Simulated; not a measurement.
**SiH₂ (triplet): correlated methods under varied settings**

Aim: run SiH₂ (triplet) at one geometry under a spread of methods and options, and see what each costs and gives.

The runs use an electronic-structure code, Gaussian basis; the settings change from run to run.

17 further runs of the same task are left out: 6 that didn't finish, 11 set aside as unsound or not needed.

### Step 1. The geometry

The geometry is a PBE0/def2-TZVPD stationary point (not a proven minimum) of the parent state, kept for this charge and spin.

3 atoms, charge 0, spin multiplicity 3.

Atoms are counted from 1 here; the program's logs count them from 0.

Bond lengths: Si1–H2 1.552 Å, Si1–H3 1.552 Å. Angles: H2–Si1–H3 91.9°.

### Step 2. BCCD(T)/def2-SVP

Contents of in.yaml:

```yaml
crystal:
  periodic: [false, false, false]
  atoms:
    - {symbol: Si, position_ang: [0.000000, -0.072260, 0.000000]}
    - {symbol: H, position_ang: [0.000000, 1.006740, 1.115800]}
    - {symbol: H, position_ang: [0.000000, 1.006740, -1.115800]}
basis:
  gaussian: {orbitals: def2-SVP, point_charges: [{charge: 0.50, position_ang: [2.798, -0.649, 0.275]}]}
magnetization: {spin_polarized: false, initial_magnetization: 2}
hamiltonian: {xc: {name: PBE0}}
correlation: {method: bccd_t, electrons: outside_noble_gas}
```

Run with:

```sh
$ dft run in.yaml --threads 1 --pin off --events-out ev --progress --plain --max-ram 2393MiB
```

Output, cut to the lines that bear on the results:

```text
Functional definition: PBE0
  name "PBE0"
  cite "Adamo & Barone, J. Chem. Phys. 110, 6158 (1999) doi:10.1063/1.478522"
  cite "Perdew, Burke & Ernzerhof, Phys. Rev. Lett. 77, 3865 (1996) doi:10.1103/PhysRevLett.77.3865"
  parent pbe
[...]
272 factors; integrals over basis functions are off by at most 7.2e-4 eV
[...]
mean field -7900.87171595 eV, -290.3516801580 hartree, gradient 4.5e-6 eV, S^2 2.000000; 0 other end points of the search recorded, 0 dependent functions left out
[...]
5 core orbitals not correlated: weight in the atoms' cores, before any rotation towards them, 1.000 or more for the frozen orbitals, at most 0.000 for the correlated occupied ones
reference -7888.50222346 eV, -289.8971096934 hartree; 4, 2 occupied and 19, 21 virtual orbitals, 272 factors
second order -2.11555195 eV of doubles, -0.11878980 eV of singles
cycle   1  -2.62041915 eV  change   -3.9e-1 eV  update   4.9e-2
[...]
cycle  10  -2.76918875 eV  change   -1.7e-6 eV  update   3.0e-6
perturbative correction -0.06139306 eV, -0.0022561534 hartree
Total energy: -7891.33280527 eV, -290.0011316562 hartree
```

Run time: 0.54 s. Hardware: 1 thread of Arm Neoverse V2, shared host.

From the report: correlation -2.8306 eV; largest double amplitude 0.05.

### Step 3. CCSD/def2-mTZVP

Contents of in.yaml:

```yaml
crystal:
  periodic: [false, false, false]
  atoms:
    - {symbol: Si, position_ang: [0.000000, -0.072260, 0.000000]}
    - {symbol: H, position_ang: [0.000000, 1.006740, 1.115800]}
    - {symbol: H, position_ang: [0.000000, 1.006740, -1.115800]}
basis:
  gaussian: {orbitals: def2-mTZVP}
magnetization: {spin_polarized: false, initial_magnetization: 2}
hamiltonian: {xc: {name: PBE0}}
correlation: {method: ccsd, electrons: valence}
```

The command is unchanged.

Output, cut to the lines that bear on the results:

```text
Functional definition: PBE0
  name "PBE0"
  cite "Adamo & Barone, J. Chem. Phys. 110, 6158 (1999) doi:10.1063/1.478522"
  cite "Perdew, Burke & Ernzerhof, Phys. Rev. Lett. 77, 3865 (1996) doi:10.1103/PhysRevLett.77.3865"
  parent pbe
[...]
255 factors; integrals over basis functions are off by at most 6.1e-4 eV
[...]
mean field -7903.26533765 eV, -290.4396441331 hartree, gradient 1.9e-6 eV, S^2 2.000000; 0 other end points of the search recorded, 0 dependent functions left out
[...]
5 core orbitals not correlated: weight in the atoms' cores, before any rotation towards them, 1.000 or more for the frozen orbitals, at most 0.000 for the correlated occupied ones
reference -7890.84267428 eV, -289.9831196744 hartree; 4, 2 occupied and 19, 21 virtual orbitals, 255 factors
second order -1.64101079 eV of doubles, -0.11090718 eV of singles
cycle   1  -2.06314647 eV  change   -3.1e-1 eV  update   4.9e-2
[...]
cycle  10  -2.22198283 eV  change   -2.0e-6 eV  update   3.2e-6
Total energy: -7893.06465711 eV, -290.0647760373 hartree
```

Wall time 0.54 s (1 thread of Arm Neoverse V2, shared host).

From the report: correlation -2.2220 eV; T1 0.015; largest double amplitude 0.04. The orbitals are Kohn-Sham ones, so correlation energy and T1 don't compare with those on Hartree-Fock orbitals.

### Step 4. HF/aug-cc-pVDZ

Edit in.yaml of step 3 so:

```diff
@@ -7,5 +7,5 @@
 basis:
-  gaussian: {orbitals: def2-mTZVP}
+  gaussian: {orbitals: aug-cc-pVDZ}
 magnetization: {spin_polarized: false, initial_magnetization: 2}
-hamiltonian: {xc: {name: PBE0}}
-correlation: {method: ccsd, electrons: valence}
+hamiltonian: {xc: hf}
+output: {orbitals: {seedname: orbitals}}
```

Same command.

Output:

```text
Functional definition: HF
  name "HF"
  cite "Fock, Z. Phys. 61, 126 (1930) doi:10.1007/BF01340294"
  parent pbe
  exchange = exact_x
  correlation = 0
446 factors; integrals over basis functions are off by at most 9.0e-4 eV
mean field evaluation 1: about -7890.2847 eV, gradient 7.4e0 eV
mean field evaluation 2: about -7890.2848 eV, gradient 7.4e0 eV
mean field evaluation 4: about -7891.1103 eV, gradient 1.1e0 eV
mean field evaluation 8: about -7891.1342 eV, gradient 1.6e-3 eV
mean field -7891.13416134 eV, -289.9938316266 hartree, gradient 8.4e-6 eV, S^2 2.000000; 0 other end points of the search recorded, 0 dependent functions left out
reference -7891.13416134 eV, -289.9938316266 hartree; 9, 7 occupied and 36, 38 virtual orbitals, 446 factors
Total energy: -7891.13416134 eV, -289.9938316266 hartree
```

It took 0.21 s on 1 thread of Arm Neoverse V2, shared host.

### Step 5. HF/aug-cc-pVDZ

Edit in.yaml of step 4 so:

```diff
@@ -10,2 +10,4 @@
 hamiltonian: {xc: hf}
+accuracy: high
+scf: {lower_state_search: off}
 output: {orbitals: {seedname: orbitals}}
```

The command is unchanged.

Output:

```text
Functional definition: HF
  name "HF"
  cite "Fock, Z. Phys. 61, 126 (1930) doi:10.1007/BF01340294"
  parent pbe
  exchange = exact_x
  correlation = 0
these checks for a lower state are left out or cut short: stability, starts, cluster_reference, orbital_swaps, neighbouring_geometries, increment
845 factors; integrals over basis functions are off by at most 3.8e-9 eV
mean field evaluation 1: about -7890.2829 eV, gradient 7.4e0 eV
mean field evaluation 2: about -7890.2848 eV, gradient 7.4e0 eV
mean field evaluation 4: about -7891.1105 eV, gradient 1.1e0 eV
mean field evaluation 8: about -7891.1342 eV, gradient 1.7e-3 eV
mean field -7891.13417058 eV, -289.9938319659 hartree, gradient 1.6e-8 eV, S^2 2.000000; 0 other end points of the search recorded, 0 dependent functions left out
reference -7891.13417058 eV, -289.9938319659 hartree; 9, 7 occupied and 36, 38 virtual orbitals, 845 factors
Total energy: -7891.13417058 eV, -289.9938319659 hartree
Checks for a lower state left out: stability, starts, cluster_reference, orbital_swaps, neighbouring_geometries, increment
```

Wall time 0.36 s (1 thread of Arm Neoverse V2, shared host).

### Step 6. CISD/cc-pVDZ

Contents of in.yaml:

```yaml
crystal:
  periodic: [false, false, false]
  atoms:
    - {symbol: Si, position_ang: [0.000000, -0.072260, 0.000000]}
    - {symbol: H, position_ang: [0.000000, 1.006740, 1.115800]}
    - {symbol: H, position_ang: [0.000000, 1.006740, -1.115800]}
basis:
  gaussian: {orbitals: cc-pVDZ, point_charges: [{charge: 1.00, position_ang: [2.934, -0.257, 0.606]}]}
magnetization: {spin_polarized: false, initial_magnetization: 2}
correlation: {active_space: {ras: {orbitals: [7, 2, 19], electrons: 16, max_holes: 2, max_particles: 2}, fixed_orbitals: true}}
```

Same command.

Output:

```text
Functional definition: HF
  name "HF"
  cite "Fock, Z. Phys. 61, 126 (1930) doi:10.1007/BF01340294"
  parent pbe
  exchange = exact_x
  correlation = 0
271 factors; integrals over basis functions are off by at most 1.4e-3 eV
mean field evaluation 1: about -7890.8715 eV, gradient 7.4e0 eV
mean field evaluation 2: about -7890.8731 eV, gradient 7.4e0 eV
mean field evaluation 4: about -7891.5058 eV, gradient 7.8e-1 eV
mean field evaluation 8: about -7891.5165 eV, gradient 1.1e-3 eV
mean field -7891.51652655 eV, -290.0078832886 hartree, gradient 1.8e-6 eV, S^2 2.000000; 0 other end points of the search recorded, 0 dependent functions left out
reference -7891.51652655 eV, -290.0078832886 hartree; 9, 7 occupied and 19, 21 virtual orbitals, 271 factors
state -7894.28668525 eV, -290.1096847431 hartree
Total energy: -7894.28668525 eV, -290.1096847431 hartree
```

Wall time 1.5 s (1 thread of Arm Neoverse V2, shared host).

From the report: 153,468 determinants.

### Step 7. BCCD(T) on UHF/aug-cc-pVDZ

Contents of in.yaml:

```yaml
crystal:
  periodic: [false, false, false]
  atoms:
    - {symbol: Si, position_ang: [0.000000, -0.072260, 0.000000]}
    - {symbol: H, position_ang: [0.000000, 1.006740, 1.115800]}
    - {symbol: H, position_ang: [0.000000, 1.006740, -1.115800]}
basis:
  gaussian: {orbitals: aug-cc-pVDZ, point_charges: [{charge: 0.50, position_ang: [4.813, -0.742, 0.452]}]}
magnetization: {spin_polarized: true, initial_magnetization: 2}
hamiltonian: {pseudopotentials: {relativity: none}}
correlation: {method: bccd_t, electrons: valence}
```

Launched as before.

Output, cut to the lines that bear on the results:

```text
Functional definition: HF
  name "HF"
  cite "Fock, Z. Phys. 61, 126 (1930) doi:10.1007/BF01340294"
  parent pbe
[...]
446 factors; integrals over basis functions are off by at most 9.0e-4 eV
[...]
mean field -7891.21078645 eV, -289.9966475472 hartree, gradient 2.9e-6 eV, S^2 2.004741; 1 other end points of the search recorded, 0 dependent functions left out
determinant -7891.21078645 eV, -289.9966475472 hartree, with singles and doubles -7893.95945586 eV, -290.0976592850 hartree
determinant -7888.10133306 eV, -289.8823772427 hartree, with singles and doubles -7891.17295458 eV, -289.9952572518 hartree
5 core orbitals not correlated: weight in the atoms' cores, before any rotation towards them, 1.000 or more for the frozen orbitals, at most 0.000 for the correlated occupied ones
reference -7891.21078645 eV, -289.9966475472 hartree; 4, 2 occupied and 36, 38 virtual orbitals, 446 factors
second order -2.10193540 eV of doubles, -0.00000000 eV of singles
cycle   1  -2.74036102 eV  change   -8.3e-2 eV  update   1.7e-2
[...]
cycle   9  -2.74699181 eV  change    3.3e-6 eV  update   4.7e-6
perturbative correction -0.07363893 eV, -0.0027061807 hartree
Total energy: -7894.03141719 eV, -290.1003038151 hartree
```

It took 0.85 s on 1 thread of Arm Neoverse V2, shared host.

From the report: ⟨S²⟩ of the determinant 2.005 (pure triplet: 2.00); correlation -2.8206 eV; largest double amplitude 0.03.

### Step 8. CASSCF(4,4)/aug-cc-pVDZ

Contents of in.yaml:

```yaml
crystal:
  periodic: [false, false, false]
  atoms:
    - {symbol: Si, position_ang: [0.000000, -0.072260, 0.000000]}
    - {symbol: H, position_ang: [0.000000, 1.006740, 1.115800]}
    - {symbol: H, position_ang: [0.000000, 1.006740, -1.115800]}
basis:
  gaussian: {orbitals: aug-cc-pVDZ}
magnetization: {spin_polarized: false, initial_magnetization: 2}
correlation: {active_space: {window: {electrons: 4, orbitals: 4}}}
```

Launched as before.

Output:

```text
Functional definition: HF
  name "HF"
  cite "Fock, Z. Phys. 61, 126 (1930) doi:10.1007/BF01340294"
  parent pbe
  exchange = exact_x
  correlation = 0
446 factors; integrals over basis functions are off by at most 9.0e-4 eV
mean field evaluation 1: about -7890.2847 eV, gradient 7.4e0 eV
mean field evaluation 2: about -7890.2848 eV, gradient 7.4e0 eV
mean field evaluation 4: about -7891.1103 eV, gradient 1.1e0 eV
mean field evaluation 8: about -7891.1342 eV, gradient 1.6e-3 eV
mean field -7891.13416134 eV, -289.9938316266 hartree, gradient 2.8e-6 eV, S^2 2.000000; 0 other end points of the search recorded, 0 dependent functions left out
reference -7891.13416134 eV, -289.9938316266 hartree; 9, 7 occupied and 36, 38 virtual orbitals, 446 factors
state -7891.58502553 eV, -290.0104005797 hartree
Total energy: -7891.58502553 eV, -290.0104005797 hartree
```

It took 0.85 s on 1 thread of Arm Neoverse V2, shared host.

From the report: 36 determinants; active occupations 1.97, 1.00, 1.00, 0.03.

### Step 9. BCCD(T) on ROHF/6-31G*

Edit in.yaml of step 8 so:

```diff
@@ -7,4 +7,4 @@
 basis:
-  gaussian: {orbitals: aug-cc-pVDZ}
+  gaussian: {orbitals: "6-31G*"}
 magnetization: {spin_polarized: false, initial_magnetization: 2}
-correlation: {active_space: {window: {electrons: 4, orbitals: 4}}}
+correlation: {method: bccd_t, electrons: all}
```

Launched as before.

Output, cut to the lines that bear on the results:

```text
Functional definition: HF
  name "HF"
  cite "Fock, Z. Phys. 61, 126 (1930) doi:10.1007/BF01340294"
  parent pbe
[...]
229 factors; integrals over basis functions are off by at most 7.2e-4 eV
[...]
mean field -7890.56810072 eV, -289.9730292822 hartree, gradient 1.7e-6 eV, S^2 2.000000; 0 other end points of the search recorded, 0 dependent functions left out
reference -7890.56810072 eV, -289.9730292822 hartree; 9, 7 occupied and 14, 16 virtual orbitals, 229 factors
second order -1.78456572 eV of doubles, -0.02834984 eV of singles
cycle   1  -2.18184078 eV  change   -3.7e-1 eV  update   5.5e-2
[...]
cycle   9  -2.36082061 eV  change    1.2e-5 eV  update   1.1e-5
perturbative correction -0.05674572 eV, -0.0020853668 hartree
Total energy: -7892.98566705 eV, -290.0618732063 hartree
```

It took 0.46 s on 1 thread of Arm Neoverse V2, shared host.

From the report: correlation -2.4176 eV; largest double amplitude 0.05.

### Step 10. MP2 on UHF/def2-SVP

Contents of in.yaml:

```yaml
crystal:
  periodic: [false, false, false]
  atoms:
    - {symbol: Si, position_ang: [0.000000, -0.072260, 0.000000]}
    - {symbol: H, position_ang: [0.000000, 1.006740, 1.115800]}
    - {symbol: H, position_ang: [0.000000, 1.006740, -1.115800]}
basis:
  gaussian: {orbitals: def2-SVP}
magnetization: {spin_polarized: true, initial_magnetization: 2}
correlation: {method: mp2, electrons: outside_noble_gas}
accuracy: high
```

Same command.

Output:

```text
Functional definition: HF
  name "HF"
  cite "Fock, Z. Phys. 61, 126 (1930) doi:10.1007/BF01340294"
  parent pbe
  exchange = exact_x
  correlation = 0
484 factors; integrals over basis functions are off by at most 3.1e-9 eV
mean field evaluation 1: about -7887.9641 eV, gradient 6.6e0 eV
mean field evaluation 2: about -7887.9669 eV, gradient 6.6e0 eV
mean field evaluation 4: about -7888.5904 eV, gradient 8.0e-1 eV
mean field evaluation 8: about -7888.6108 eV, gradient 3.8e-4 eV
mean field evaluation 16: about -7888.6107 eV, gradient 2.7e-8 eV
mean field -7888.61074672 eV, -289.9010978494 hartree, gradient 2.7e-8 eV, S^2 2.004154; 0 other end points of the search recorded, 0 dependent functions left out
5 core orbitals not correlated: weight in the atoms' cores, before any rotation towards them, 1.000 or more for the frozen orbitals, at most 0.000 for the correlated occupied ones
reference -7888.61074672 eV, -289.9010978494 hartree; 4, 2 occupied and 19, 21 virtual orbitals, 484 factors
second order -1.97382548 eV of doubles, -0.00000000 eV of singles
Total energy: -7890.58457220 eV, -289.9736345979 hartree
```

It took 0.12 s on 1 thread of Arm Neoverse V2, shared host.

From the report: ⟨S²⟩ of the determinant 2.004 (pure triplet: 2.00).

### Step 11. The runs in one table

Where basis and cores are those of an earlier UCCSDT(Q)/aug-cc-pVDZ run (-7894.0214 eV), and the state is the same kind, the miss against it is given.

```csv
level,correlated,functions,energy (eV),from UCCSDT(Q) (meV),time
"BCCD(T)/def2-SVP (beside a point charge, on PBE0 orbitals)",outside noble gas,28,-7891.3328,,0.54 s
CCSD/def2-mTZVP (on PBE0 orbitals),valence,28,-7893.0647,,0.54 s
HF/aug-cc-pVDZ,,45,-7891.1342,2887.2,0.21 s
HF/aug-cc-pVDZ,,45,-7891.1342,2887.2,0.36 s
CISD/cc-pVDZ (beside a point charge),all,28,-7894.2867,,1.5 s
BCCD(T) on UHF/aug-cc-pVDZ (beside a point charge),valence,45,-7894.0314,,0.85 s
"CASSCF(4,4)/aug-cc-pVDZ",,45,-7891.5850,2436.4,0.85 s
BCCD(T) on ROHF/6-31G*,all,23,-7892.9857,,0.46 s
MP2 on UHF/def2-SVP,outside noble gas,28,-7890.5846,,0.12 s
```

### Step 12. Outcome

```
quantity                                        value
    runs                                            9
quickest                  MP2 on UHF/def2-SVP, 0.12 s
 slowest  CISD/cc-pVDZ (beside a point charge), 1.5 s
```

**Reading.** Total energies in different bases, with other cores or another treatment of relativity can't be set against each other. CISD/cc-pVDZ (beside a point charge) took 12 times as long as MP2 on UHF/def2-SVP; the jobs differ in more than the method. Hartree-Fock, CASSCF and CASCI lack dynamic correlation by design.
